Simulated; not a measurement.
With plane-wave PAW PBE, Cu₃Pt in the Cu3Au type structure (Pm-3m) relaxes to a = 3.728 Å. Cu has 12 nearest neighbours from 2.64 Å (cuboctahedral); Pt has 12 nearest neighbours from 2.64 Å (cuboctahedral). Against the elements it lies at -137 meV/atom, with no fitted shifts.

Electronic character: metallic (no gap). Gap from PBE with spin–orbit coupling: none (metallic).

An equation-of-state fit gives a bulk modulus of 1680 kbar. The relaxed-ion elastic constants in GPa are C11 = 210, C12 = 147, C44 = 83.2. The elastic constants imply a Debye temperature near 304 K. The highest mode at Γ lies at 222 cm⁻¹. Bader charges are Cu +0.21, Pt -0.63 e.

Measured, for comparison: ΔH_f (eV/atom) -0.11 [room temperature; 298 K; as given in Amanda Wang, Ryan Kingsbury, Matthew McDermott et al., Scientific Reports (2021), doi:10.1038/s41598-021-94550-5] against -0.14. The calculation is for a static lattice.

The workflow started from a Materials Project entry (that database holds measured and hypothetical structures alike); the Crystallography Open Database files this formula in space group No. 221, but the cells were not matched. Its standing as an ambient phase is unchecked. Symmetry was held in the PBE relaxation; of distortions, only those at the zone centre were tested. The run is not spin-polarised. As this level gives no gap, shear constants depend on the k-mesh and smearing (Fermi–Dirac, 0.1 eV here). As this level gives no gap, phonon frequencies hold no LO–TO term and depend on the k-mesh and smearing (Fermi–Dirac, 0.1 eV here). The references are the lowest solids computed at this level, not always the standard phases. Scalar-relativistic: spin–orbit coupling is off unless named, which matters more the heavier the elements.

Potentials: the later of the program's two PAW sets.
